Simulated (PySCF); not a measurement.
**CH2FO (SMILES [O]CF): UPBE0/STO-3G**

Aim: the vertical doublet–quartet gap of CH2FO at UPBE0/STO-3G, from 2 runs. 

Program for the calculation: PySCF 2.14.0.

7 further runs of the same task are left out: 2 that didn't finish, 5 set aside as unsound or not needed.

## Step 1: Starting point

CH2FO has 5 atoms, charge 0, and is taken as a doublet. SMILES: `[O]CF`. The shape is that of a PBE0-D4/def2-TZVP optimisation.

Bond lengths: O1–C2 1.303 Å, C2–F3 1.376 Å, C2–H4 1.109 Å, C2–H5 1.109 Å. Angles: O1–C2–F3 115.4°, O1–C2–H4 109.4°, O1–C2–H5 109.4°, F3–C2–H4 107.5°, F3–C2–H5 107.5°, H4–C2–H5 107.3°.

## Step 2: A single-point energy at UPBE0/STO-3G

calc.py

```python
# [O]CF
from pyscf import gto, dft

system = gto.M(
    atom='''
O     -1.122700     0.202700     0.610000
C     -0.009600    -0.012300    -0.033000
F      1.105500    -0.174700     0.757200
H     -0.112900    -0.924800    -0.655200
H      0.189500     0.835500    -0.720300
''',
    max_memory=1860,
    basis='sto-3g',
    verbose=3,
    spin=1,
)

mf = dft.UKS(system, xc='pbe0')
mf.grids.level = 5
mf.conv_tol = 1e-10
mf.kernel()
if not mf.converged:
    mf = mf.newton().run(mf.mo_coeff, mf.mo_occ)

e_tot = mf.e_tot
print('E = %.10f Eh' % e_tot)
```

On the command line:

```bash
$ OMP_NUM_THREADS=1 python calc.py
```

What it wrote:

```text
converged SCF energy = -211.124014578827  <S^2> = 0.75253056  2S+1 = 2.002529
E = -211.1240145788 Eh
```

It took 4.5 s on 1 thread of Arm Neoverse V1, shared host; peak memory 0.2 GiB.

## Step 3: The quartet, same level

input.py

```python
from pyscf import gto, dft

mol = gto.M(
    atom='''
O     -2.121596     0.383047     1.152733
C     -0.018141    -0.023244    -0.062361
F      2.089092    -0.330135     1.430901
H     -0.213350    -1.747619    -1.238149
H      0.358103     1.578866    -1.361170
''',
    charge=0,
    max_memory=1860,
    unit='bohr',
    basis='sto-3g',
    spin=3,
    verbose=4,
)

mf = dft.UKS(mol, xc='pbe0')
mf.conv_tol = 1e-10
mf.grids.level = 5
mf.kernel()
if not mf.converged:
    mf = mf.newton().run(mf.mo_coeff, mf.mo_occ)

e_tot = mf.e_tot
print(f'total energy: {e_tot:.8f} hartree')
```

On the command line:

```bash
$ OMP_NUM_THREADS=1 python input.py
```

What it wrote:

```text
PySCF version 2.14.0

[INPUT] num. atoms = 5
[INPUT] num. electrons = 25
[INPUT] charge = 0
[INPUT] spin (= nelec alpha-beta = 2S) = 3
[INPUT] symmetry False subgroup None
[INPUT] Mole.unit = bohr
[INPUT] Symbol           X                Y                Z      unit          X                Y                Z       unit  Magmom
[INPUT]  1 O     -1.122700253979   0.202699743111   0.610000033875 AA   -2.121596000000   0.383047000000   1.152733000000 Bohr   0.0
[INPUT]  2 C     -0.009599803783  -0.012300195091  -0.033000020050 AA   -0.018141000000  -0.023244000000  -0.062361000000 Bohr   0.0
[INPUT]  3 F      1.105499877915  -0.174699918527   0.757200200283 AA    2.089092000000  -0.330135000000   1.430901000000 Bohr   0.0
[INPUT]  4 H     -0.112899957950  -0.924800148171  -0.655200234523 AA   -0.213350000000  -1.747619000000  -1.238149000000 Bohr   0.0
[INPUT]  5 H      0.189499946762   0.835499906296  -0.720300144188 AA    0.358103000000   1.578866000000  -1.361170000000 Bohr   0.0

nuclear repulsion = 72.1247265503546
number of shells = 11
number of NR pGTOs = 51
number of NR cGTOs = 17
basis = sto-3g
ecp = {}

******** <class 'pyscf.dft.uks.UKS'> ********
method = UKS
initial guess = minao
damping factor = 0
level_shift factor = 0
DIIS = <class 'pyscf.scf.diis.CDIIS'>
diis_start_cycle = 1
diis_space = 8
diis_damp = 0
SCF conv_tol = 1e-10
SCF conv_tol_grad = None
SCF max_cycles = 50
direct_scf = True
direct_scf_tol = 1e-13
number electrons alpha = 14  beta = 11
XC library pyscf.dft.libxc version 7.0.0
    S. Lehtola, C. Steigemann, M. J.T. Oliveira, and M. A.L. Marques.,  SoftwareX 7, 1–5 (2018)
XC functionals = pbe0
radial grids:
    Treutler-Ahlrichs [JCP 102, 346 (1995); DOI:10.1063/1.469408] (M4) radial grids

becke partition: Becke, JCP 88, 2547 (1988); DOI:10.1063/1.454033
pruning grids: <function nwchem_prune>
grids dens level: 5
symmetrized grids: False
atomic radii adjust function: <function treutler_atomic_radii_adjust>
small_rho_cutoff = 0
Set gradient conv threshold to 1e-05
tot grids = 176920
init E= -211.416358568024
[... the frontier-level lines of each cycle are left out ...]


cycle= 1 E= -210.579101156277  delta_E= 0.837  |g|= 0.293  |ddm|= 2.59


cycle= 2 E= -208.864498705325  delta_E= 1.71  |g|= 1.42  |ddm|= 3.38


cycle= 3 E= -210.655063524064  delta_E= -1.79  |g|= 0.248  |ddm|=  2.6


cycle= 4 E= -210.696121150264  delta_E= -0.0411  |g|= 0.107  |ddm|= 0.379


cycle= 5 E= -210.705217195054  delta_E= -0.0091  |g|= 0.04  |ddm|= 0.259


cycle= 6 E= -210.706497334382  delta_E= -0.00128  |g|= 0.00785  |ddm|= 0.078


cycle= 7 E= -210.706568912167  delta_E= -7.16e-05  |g|= 0.007  |ddm|= 0.0278


cycle= 8 E= -210.706610215093  delta_E= -4.13e-05  |g|= 0.00272  |ddm|= 0.016


cycle= 9 E= -210.706616586741  delta_E= -6.37e-06  |g|= 5.65e-05  |ddm|= 0.00552


cycle= 10 E= -210.706616585886  delta_E= 8.56e-10  |g|= 9.99e-05  |ddm|= 0.000295


cycle= 11 E= -210.706616594686  delta_E= -8.8e-09  |g|= 2.04e-05  |ddm|= 0.000219


cycle= 12 E= -210.706616595483  delta_E= -7.98e-10  |g|= 8.99e-06  |ddm|= 0.000137


cycle= 13 E= -210.706616595604  delta_E= -1.21e-10  |g|= 2.28e-06  |ddm|= 4.72e-05


cycle= 14 E= -210.706616595614  delta_E= -9.61e-12  |g|= 2.28e-07  |ddm|= 1.76e-05


Extra cycle  E= -210.706616595613  delta_E= 5.68e-13  |g|= 6.15e-07  |ddm|= 1.86e-06
converged SCF energy = -210.706616595613  <S^2> = 3.7509979  2S+1 = 4.0004989
total energy: -210.70661660 hartree
```

Run time: 5.4 s. Hardware: 1 thread of Arm Neoverse V1, shared host; peak memory 0.2 GiB.

## Step 4: Results

At UPBE0/STO-3G:

| quantity | value |
| --- | --- |
| doublet: total energy | -211.12401 Eh |
| doublet: dipole moment | 1.26 D |
| doublet: HOMO energy (highest over α and β) | -4.94 eV |
| doublet: LUMO energy (lowest over α and β) | 0.15 eV |
| doublet: ⟨S²⟩ | 0.753 |
| quartet: total energy | -210.70662 Eh |
| quartet: dipole moment | 0.71 D |
| quartet: ⟨S²⟩ | 3.751 |
| vertical energy of the quartet above the doublet | 11.358 eV |

**Reading.** At this shape the quartet lies 11.36 eV (262 kcal/mol) above the doublet. In a minimal basis such a difference can be off by several eV, whatever the method.
